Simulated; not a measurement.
**AlSiH (singlet): correlated methods under varied settings at scale of all distances = 1.973**

Aim: run AlSiH (singlet) at one geometry under a spread of methods and options, and see what each costs and gives.

Method: the settings change from run to run; program: unnamed code, Gaussian basis.

20 further runs of the same task are left out: 2 for a mislabelled method, 1 for a known fault of the program, 12 that didn't finish, 5 set aside as unsound or not needed.

## (1) What is computed

The geometry derives from a PBE0/def2-TZVP stationary point (not a proven minimum). All distances are scaled together.

3 atoms, charge 0, spin multiplicity 1.

Atoms are counted from 1 here; the program's logs count them from 0.

No contacts short enough for the rule that draws bonds.

## (2) MRCISD+Q(relaxed)(4,5)/6-31G

in.yaml

```yaml
crystal:
  periodic: [false, false, false]
  atoms:
    - {symbol: Si, position_ang: [0.000000, 0.000000, 4.144888]}
    - {symbol: Al, position_ang: [0.000000, 0.000000, -0.499168]}
    - {symbol: H, position_ang: [0.000000, 0.000000, -3.645720]}
basis:
  gaussian: {orbitals: 6-31G, fitting: {mean_field: def2-universal-jkfit}}
correlation: {method: fic_mrcisd_q_relaxed, electrons: outside_noble_gas, active_space: {window: {electrons: 4, orbitals: 5}}}
```

The run is started by

```console
$ dft run in.yaml --threads 1 --pin off --events-out ev --progress --plain --max-ram 2393MiB
```

What it wrote, cut to the lines that bear on the results:

```text
Functional definition: HF
  name "HF"
  cite "Fock, Z. Phys. 61, 126 (1930) doi:10.1007/BF01340294"
  parent pbe
[...]
274 factors; integrals over basis functions are off by at most 1.7e-1 eV
[...]
mean field -14451.87563258 eV, -531.0966336640 hartree, gradient 1.6e-6 eV, S^2 0.000000; 7 other end points of the search recorded, 0 dependent functions left out; unrestricted orbitals would lower it
reference -14451.87563258 eV, -531.0966336640 hartree; 14, 14 occupied and 14, 14 virtual orbitals, 274 factors
state -14453.89480880 eV, -531.1708370215 hartree
contracted CI cycle   1: correlation 0.00000000 eV, 0.0000000000 hartree, residual 4.89e0 eV
contracted CI cycle   2: correlation -1.10182872 eV, -0.0404914585 hartree, residual 1.11e0 eV
contracted CI cycle   3: correlation -1.15037005 eV, -0.0422753194 hartree, residual 5.71e-1 eV
contracted CI cycle   4: correlation -1.16654719 eV, -0.0428698186 hartree, residual 4.27e-1 eV
contracted CI cycle   5: correlation -1.18339647 eV, -0.0434890181 hartree, residual 5.59e-1 eV
contracted CI cycle   6: correlation -1.20892168 eV, -0.0444270522 hartree, residual 5.15e-1 eV
contracted CI cycle   7: correlation -1.22195929 eV, -0.0449061755 hartree, residual 2.84e-1 eV
contracted CI cycle   8: correlation -1.22593667 eV, -0.0450523416 hartree, residual 1.58e-1 eV
contracted CI cycle   9: correlation -1.22728708 eV, -0.0451019685 hartree, residual 9.78e-2 eV
[...]
contracted CI cycle   4: correlation -1.97155101 eV, -0.0724531632 hartree, residual 4.07e-1 eV
contracted CI cycle   5: correlation -1.97911556 eV, -0.0727311553 hartree, residual 1.73e-1 eV
contracted CI cycle   6: correlation -1.98036077 eV, -0.0727769159 hartree, residual 5.93e-2 eV
contracted CI cycle   7: correlation -1.98053296 eV, -0.0727832440 hartree, residual 3.10e-2 eV
contracted CI cycle   8: correlation -1.98058139 eV, -0.0727850236 hartree, residual 1.84e-2 eV
contracted CI cycle   9: correlation -1.98060361 eV, -0.0727858400 hartree, residual 1.15e-2 eV
contracted CI cycle  10: correlation -1.98061014 eV, -0.0727860801 hartree, residual 7.74e-3 eV
contracted CI cycle  11: correlation -1.98061389 eV, -0.0727862178 hartree, residual 5.54e-3 eV
contracted CI cycle  12: correlation -1.98061596 eV, -0.0727862939 hartree, residual 4.78e-3 eV
contracted CI cycle  13: correlation -1.98061775 eV, -0.0727863597 hartree, residual 3.67e-3 eV
contracted CI cycle  14: correlation -1.98061845 eV, -0.0727863856 hartree, residual 1.93e-3 eV
contracted CI cycle  15: correlation -1.98061866 eV, -0.0727863933 hartree, residual 9.72e-4 eV
state -14453.07801713 eV, -531.1408204815 hartree; corrected -14455.43474933 eV, -531.2274287924 hartree
state -14453.07801713 eV, -531.1408204815 hartree; corrected -14455.43474933 eV, -531.2274287924 hartree
the orbitals are reached from a further start. From the first start the search ends at -14453.89476231 eV, -531.1708353132 hartree
WARN: the results are in doubt because another end's mean lies 0.817 eV lower, and its corrected mean 0.142 eV higher
Total energy: -14455.43474933 eV, -531.2274287924 hartree
In doubt: another end's mean lies 0.817 eV lower, and its corrected mean 0.142 eV higher
```

Wall time 2.7 s (1 thread of Arm Neoverse V1, shared host).

From the report: 28 determinants; active occupations 1.91, 1.03, 0.97, 0.05, 0.05. The program marks this result as in doubt; its last lines say why.

## (3) BCCD(T) on UHF/6-31G

in.yaml

```yaml
crystal:
  periodic: [false, false, false]
  atoms:
    - {symbol: Si, position_ang: [0.000000, 0.000000, 4.144888]}
    - {symbol: Al, position_ang: [0.000000, 0.000000, -0.499168]}
    - {symbol: H, position_ang: [0.000000, 0.000000, -3.645720]}
basis:
  gaussian: {orbitals: 6-31G}
magnetization: {spin_polarized: true, initial_magnetization: 0}
correlation: {method: bccd_t, electrons: outside_noble_gas}
scf: {lower_state_search: full}
```

Launched as before.

What it wrote, cut to the lines that bear on the results:

```text
Functional definition: HF
  name "HF"
  cite "Fock, Z. Phys. 61, 126 (1930) doi:10.1007/BF01340294"
  parent pbe
[...]
310 factors; integrals over basis functions are off by at most 3.1e-4 eV
[...]
mean field -14454.19227517 eV, -531.1817687090 hartree, gradient 1.4e-6 eV, S^2 2.005903; 55 other end points of the search recorded, 0 dependent functions left out
determinant -14454.19227517 eV, -531.1817687090 hartree, with singles and doubles -14455.64972619 eV, -531.2353290463 hartree
determinant -14454.17665383 eV, -531.1811946354 hartree, with singles and doubles -14455.63245751 eV, -531.2346944339 hartree
determinant -14454.14847380 eV, -531.1801590383 hartree, with singles and doubles -14455.60192317 eV, -531.2335723177 hartree
determinant -14453.95612259 eV, -531.1730902618 hartree, with singles and doubles -14455.44501150 eV, -531.2278059201 hartree
[...]
determinant -14451.87437872 eV, -531.0965875858 hartree, with singles and doubles -14455.04359326 eV, -531.2130540720 hartree
determinant -14451.86918998 eV, -531.0963969029 hartree, with singles and doubles -14455.16447258 eV, -531.2174963051 hartree
determinant -14450.74774470 eV, -531.0551845493 hartree, with no singles and doubles
10 core orbitals not correlated: weight in the atoms' cores, before any rotation towards them, 1.000 or more for the frozen orbitals, at most 0.000 for the correlated occupied ones
reference -14452.93517160 eV, -531.1355710049 hartree; 4, 4 occupied and 14, 14 virtual orbitals, 310 factors
second order -1.62313465 eV of doubles, -0.00000000 eV of singles
cycle   1  -3.30249071 eV  change   -3.7e-2 eV  update   6.7e-2
[...]
cycle  21  -3.26343784 eV  change   -3.2e-6 eV  update   1.3e-6
perturbative correction -0.12200658 eV, -0.0044836591 hartree
WARN: the results are in doubt because among natural orbitals full CI differs from the method by +1.083 eV
Total energy: -14456.32061602 eV, -531.2599837927 hartree
In doubt: among natural orbitals full CI differs from the method by +1.083 eV
```

Wall time 19 s (1 thread of Arm Neoverse V1, shared host).

From the report: ⟨S²⟩ of the determinant 1.000 (pure singlet: 0.00); correlation -3.3854 eV; largest double amplitude 0.75. The determinant is far from a pure spin state, so its energy mixes those of several spin states (harmless only where they are near-degenerate, as at dissociation). The program marks this result as in doubt; its last lines say why.

## (4) MRCISD+Q(relaxed)(4,2)/6-31G

in.yaml

```yaml
crystal:
  periodic: [false, false, false]
  atoms:
    - {symbol: Si, position_ang: [0.000000, 0.000000, 4.144888]}
    - {symbol: Al, position_ang: [0.000000, 0.000000, -0.499168]}
    - {symbol: H, position_ang: [0.000000, 0.000000, -3.645720]}
basis:
  gaussian: {orbitals: 6-31G}
correlation: {method: fic_mrcisd_q_relaxed, electrons: outside_noble_gas, active_space: {window: {electrons: 4, orbitals: 2}}}
```

The command is unchanged.

What it wrote, cut to the lines that bear on the results:

```text
Functional definition: HF
  name "HF"
  cite "Fock, Z. Phys. 61, 126 (1930) doi:10.1007/BF01340294"
  parent pbe
[...]
310 factors; integrals over basis functions are off by at most 3.1e-4 eV
[...]
mean field -14451.87437872 eV, -531.0965875858 hartree, gradient 2.3e-6 eV, S^2 0.000000; 7 other end points of the search recorded, 0 dependent functions left out; unrestricted orbitals would lower it
reference -14451.87437872 eV, -531.0965875858 hartree; 14, 14 occupied and 14, 14 virtual orbitals, 310 factors
state -14451.87437872 eV, -531.0965875858 hartree
contracted CI cycle   1: correlation 0.00000000 eV, 0.0000000000 hartree, residual 7.55e0 eV
contracted CI cycle   2: correlation -2.47504127 eV, -0.0909560889 hartree, residual 1.78e0 eV
contracted CI cycle   3: correlation -2.66642104 eV, -0.0979891660 hartree, residual 8.91e-1 eV
contracted CI cycle   4: correlation -2.71544023 eV, -0.0997905879 hartree, residual 3.69e-1 eV
[...]
contracted CI cycle  11: correlation -2.81248389 eV, -0.1033568765 hartree, residual 5.53e-3 eV
contracted CI cycle  12: correlation -2.81248544 eV, -0.1033569335 hartree, residual 2.97e-3 eV
contracted CI cycle  13: correlation -2.81248584 eV, -0.1033569481 hartree, residual 1.30e-3 eV
contracted CI cycle  14: correlation -2.81248592 eV, -0.1033569513 hartree, residual 7.61e-4 eV
contracted CI cycle  15: correlation -2.81248596 eV, -0.1033569527 hartree, residual 5.46e-4 eV
contracted CI cycle  16: correlation -2.81248598 eV, -0.1033569533 hartree, residual 2.73e-4 eV
state -14451.86919000 eV, -531.0963969039 hartree; corrected -14455.30645446 eV, -531.2227140426 hartree
state -14451.86919000 eV, -531.0963969039 hartree; corrected -14455.30645446 eV, -531.2227140426 hartree
WARN: 2 active orbitals are nearly empty or full. The corrections depend on them more than the energy does, and are more stable in an active space without them
WARN: the results are in doubt because another end's mean lies 0.005 eV lower, and its corrected mean 0.160 eV higher
Total energy: -14455.30645446 eV, -531.2227140426 hartree
In doubt: another end's mean lies 0.005 eV lower, and its corrected mean 0.160 eV higher
```

Run time: 1.2 s. Hardware: 1 thread of Arm Neoverse V1, shared host.

From the report: 1 determinant; active occupations 2.00, 2.00. Mind the lines of doubt at the end of the log.

## (5) CCSDT(Q) on UHF/6-31G

in.yaml: that of step 4 with these lines changed.

```diff
@@ -8,2 +8,4 @@
   gaussian: {orbitals: 6-31G}
-correlation: {method: fic_mrcisd_q_relaxed, electrons: outside_noble_gas, active_space: {window: {electrons: 4, orbitals: 2}}}
+magnetization: {spin_polarized: true, initial_magnetization: 0}
+correlation: {method: ccsdt_q, electrons: outside_noble_gas}
+accuracy: high
```

Launched as before.

What it wrote, cut to the lines that bear on the results:

```text
Functional definition: HF
  name "HF"
  cite "Fock, Z. Phys. 61, 126 (1930) doi:10.1007/BF01340294"
  parent pbe
[...]
546 factors; integrals over basis functions are off by at most 2.9e-9 eV
[...]
mean field -14454.19237343 eV, -531.1817723202 hartree, gradient 2.9e-9 eV, S^2 2.005898; 56 other end points of the search recorded, 0 dependent functions left out
determinant -14454.19237343 eV, -531.1817723202 hartree, with singles and doubles -14455.64982357 eV, -531.2353326247 hartree
determinant -14454.17675290 eV, -531.1811982761 hartree, with singles and doubles -14455.63255527 eV, -531.2346980265 hartree
determinant -14454.14857233 eV, -531.1801626593 hartree, with singles and doubles -14455.60201751 eV, -531.2335757845 hartree
determinant -14453.95625979 eV, -531.1730953040 hartree, with singles and doubles -14455.44514065 eV, -531.2278106663 hartree
[...]
determinant -14451.86915057 eV, -531.0963954549 hartree, with singles and doubles -14455.16443120 eV, -531.2174947841 hartree
determinant -14451.60728395 eV, -531.0867720340 hartree, with no singles and doubles
determinant -14450.74785623 eV, -531.0551886477 hartree, with no singles and doubles
10 core orbitals not correlated: weight in the atoms' cores, before any rotation towards them, 1.000 or more for the frozen orbitals, at most 0.000 for the correlated occupied ones
reference -14452.93513337 eV, -531.1355696000 hartree; 4, 4 occupied and 14, 14 virtual orbitals, 546 factors
second order -1.62320830 eV of doubles, -0.00000000 eV of singles
cycle   1  -2.23843703 eV  change   -6.2e-1 eV  update   1.3e-1
[...]
cycle  79  -3.41800107 eV  change   6.6e-11 eV  update  2.1e-10
perturbative correction -0.00467017 eV, -0.0001716254 hartree
WARN: the results are in doubt because among natural orbitals full CI differs from the method by +1.082 eV
Total energy: -14456.35780461 eV, -531.2613504480 hartree
In doubt: among natural orbitals full CI differs from the method by +1.082 eV
```

It took 34 s on 1 thread of Arm Neoverse V1, shared host.

From the report: ⟨S²⟩ of the determinant 1.000 (pure singlet: 0.00); correlation -3.4227 eV; T1 0.059; largest double amplitude 0.93. The determinant is far from a pure spin state, so its energy mixes those of several spin states (harmless only where they are near-degenerate, as at dissociation). Mind the lines of doubt at the end of the log.

## (6) CCSDT(Q) on RHF/def2-mTZVP

in.yaml

```yaml
crystal:
  periodic: [false, false, false]
  atoms:
    - {symbol: Si, position_ang: [0.000000, 0.000000, 4.144888]}
    - {symbol: Al, position_ang: [0.000000, 0.000000, -0.499168]}
    - {symbol: H, position_ang: [0.000000, 0.000000, -3.645720]}
basis:
  gaussian: {orbitals: def2-mTZVP}
magnetization: {spin_polarized: false}
correlation: {method: ccsdt_q, electrons: valence}
```

The command is unchanged.

What it wrote, cut to the lines that bear on the results:

```text
Functional definition: HF
  name "HF"
  cite "Fock, Z. Phys. 61, 126 (1930) doi:10.1007/BF01340294"
  parent pbe
[...]
664 factors; integrals over basis functions are off by at most 1.7e-7 eV
[...]
mean field -14453.09259264 eV, -531.1413561215 hartree, gradient 1.0e-6 eV, S^2 0.000000; 8 other end points of the search recorded, 0 dependent functions left out; unrestricted orbitals would lower it
[...]
determinant -14453.09259264 eV, -531.1413561215 hartree, with singles and doubles -14457.14694211 eV, -531.2903507163 hartree
determinant -14453.03835755 eV, -531.1393630189 hartree, with singles and doubles -14457.21654692 eV, -531.2929086460 hartree
determinant -14453.03835755 eV, -531.1393630189 hartree, with singles and doubles -14457.21654591 eV, -531.2929086089 hartree
determinant -14453.09259264 eV, -531.1413561215 hartree, with singles and doubles -14457.20266247 eV, -531.2923984020 hartree
determinant -14453.03835755 eV, -531.1393630189 hartree, with singles and doubles -14457.28708478 eV, -531.2955008645 hartree
determinant -14453.03835755 eV, -531.1393630189 hartree, with singles and doubles -14457.28708347 eV, -531.2955008163 hartree
unrestricted determinant -14455.24787319 eV, -531.2205612208 hartree, S^2 2.0143
10 core orbitals not correlated: weight in the atoms' cores, before any rotation towards them, 1.000 or more for the frozen orbitals, at most 0.000 for the correlated occupied ones
reference -14453.03835755 eV, -531.1393630189 hartree; 4, 4 occupied and 33, 33 virtual orbitals, 664 factors
second order -2.61817724 eV of doubles, -0.00000000 eV of singles
cycle   1  -3.36454893 eV  change   -7.5e-1 eV  update   1.4e-1
[...]
cycle  97  -4.45616225 eV  change   -1.1e-7 eV  update   3.4e-7
perturbative correction -0.12270732 eV, -0.0045094110 hartree
WARN: the results are in doubt because among natural orbitals the method converges to other amplitudes
Total energy: -14457.61722713 eV, -531.3076333722 hartree
In doubt: among natural orbitals the method converges to other amplitudes
```

Run time: 28 s. Hardware: 1 thread of Arm Neoverse V1, shared host.

From the report: correlation -4.5789 eV; T1 0.076; largest double amplitude 0.30. The program marks this result as in doubt; its last lines say why.

## (7) CCSD(T) on UHF/def2-SVP

in.yaml: that of step 6 with these lines changed.

```diff
@@ -7,4 +7,5 @@
 basis:
-  gaussian: {orbitals: def2-mTZVP}
-magnetization: {spin_polarized: false}
-correlation: {method: ccsdt_q, electrons: valence}
+  gaussian: {orbitals: def2-SVP}
+magnetization: {spin_polarized: true, initial_magnetization: 0}
+correlation: {method: ccsd_t, electrons: valence}
+output: {forces: true}
```

The command is unchanged.

What it wrote, cut to the lines that bear on the results:

```text
Functional definition: HF
  name "HF"
  cite "Fock, Z. Phys. 61, 126 (1930) doi:10.1007/BF01340294"
  parent pbe
[...]
379 factors; integrals over basis functions are off by at most 1.8e-4 eV
[...]
mean field -14450.41122211 eV, -531.0428175720 hartree, gradient 3.9e-9 eV, S^2 2.024073; 59 other end points of the search recorded, 0 dependent functions left out
determinant -14450.41122211 eV, -531.0428175720 hartree, with singles and doubles -14453.29147743 eV, -531.1486650027 hartree
determinant -14450.39644428 eV, -531.0422744966 hartree, with singles and doubles -14453.27797742 eV, -531.1481688867 hartree
determinant -14450.36270230 eV, -531.0410345018 hartree, with singles and doubles -14453.24754882 eV, -531.1470506560 hartree
determinant -14450.26687029 eV, -531.0375127405 hartree, with singles and doubles -14453.34771241 eV, -531.1507316000 hartree
[...]
reference -14449.37044977 eV, -531.0045698941 hartree; 4, 4 occupied and 27, 27 virtual orbitals, 379 factors
second order -2.57074112 eV of doubles, -0.00000000 eV of singles
cycle   1  -4.14134498 eV  change   -2.5e-6 eV  update   6.0e-5
[...]
cycle   9  -4.14134166 eV  change   -9.0e-9 eV  update   8.8e-7
perturbative correction -0.22374206 eV, -0.0082223691 hartree
WARN: the results are in doubt because among natural orbitals the method converges to other amplitudes
[...]
Total energy: -14453.73553349 eV, -531.1649837621 hartree
Atom 0 at     0.000000     0.000000     4.144888 Å, force    -0.000000     0.000000    -0.100090 eV/Å
Atom 1 at     0.000000     0.000000    -0.499168 Å, force     0.000000    -0.000000    -0.882181 eV/Å
Atom 2 at     0.000000     0.000000    -3.645720 Å, force    -0.000000     0.000000     0.982271 eV/Å
Dipole moment:     0.000000    -0.000000     0.373587 e Å
In doubt: among natural orbitals the method converges to other amplitudes
```

Wall time 27 s (1 thread of Arm Neoverse V1, shared host).

From the report: ⟨S²⟩ of the determinant 1.025 (pure singlet: 0.00); correlation -4.3651 eV; T1 0.061; largest double amplitude 0.32. The determinant is far from a pure spin state, so its energy mixes those of several spin states (harmless only where they are near-degenerate, as at dissociation). The program marks this result as in doubt; its last lines say why.

## (8) CCSD on RHF/6-31G

in.yaml

```yaml
crystal:
  periodic: [false, false, false]
  atoms:
    - {symbol: Si, position_ang: [0.000000, 0.000000, 4.144888]}
    - {symbol: Al, position_ang: [0.000000, 0.000000, -0.499168]}
    - {symbol: H, position_ang: [0.000000, 0.000000, -3.645720]}
basis:
  gaussian: {orbitals: 6-31G}
magnetization: {spin_polarized: false}
hamiltonian: {pseudopotentials: {relativity: scalar}}
correlation: {method: ccsd, electrons: outside_noble_gas}
scf: {omitted_lower_state_checks: [cluster_reference]}
```

The command is unchanged.

What it wrote, cut to the lines that bear on the results:

```text
Functional definition: HF
  name "HF"
  cite "Fock, Z. Phys. 61, 126 (1930) doi:10.1007/BF01340294"
  parent pbe
[...]
313 factors; integrals over basis functions are off by at most 3.1e-4 eV
[...]
mean field -14477.50926580 eV, -532.0386523098 hartree, gradient 2.2e-6 eV, S^2 0.000000; 7 other end points of the search recorded, 0 dependent functions left out; unrestricted orbitals would lower it
10 core orbitals not correlated: weight in the atoms' cores, before any rotation towards them, 1.000 or more for the frozen orbitals, at most 0.000 for the correlated occupied ones
reference -14477.50926580 eV, -532.0386523098 hartree; 4, 4 occupied and 14, 14 virtual orbitals, 313 factors
second order -1.78207562 eV of doubles, -0.00000000 eV of singles
cycle   1  -2.44216170 eV  change   -6.6e-1 eV  update   1.3e-1
[...]
cycle  18  -3.16755916 eV  change    4.3e-6 eV  update   5.8e-6
WARN: in the space of 9 natural orbitals, full CI finds another state of this spin 0.106 eV below this run's state, or below the method's energy where it doesn't find this run's state
WARN: the results are in doubt because among natural orbitals full CI differs from the method by -0.094 eV
Total energy: -14480.67682496 eV, -532.1550579619 hartree
Relativity: scalar
In doubt: among natural orbitals full CI differs from the method by -0.094 eV
Checks for a lower state left out: cluster_reference
```

It took 1.4 s on 1 thread of Arm Neoverse V1, shared host.

From the report: correlation -3.1676 eV; T1 0.049; largest double amplitude 0.32. The program marks this result as in doubt; its last lines say why.

[end of part 1 of 2]
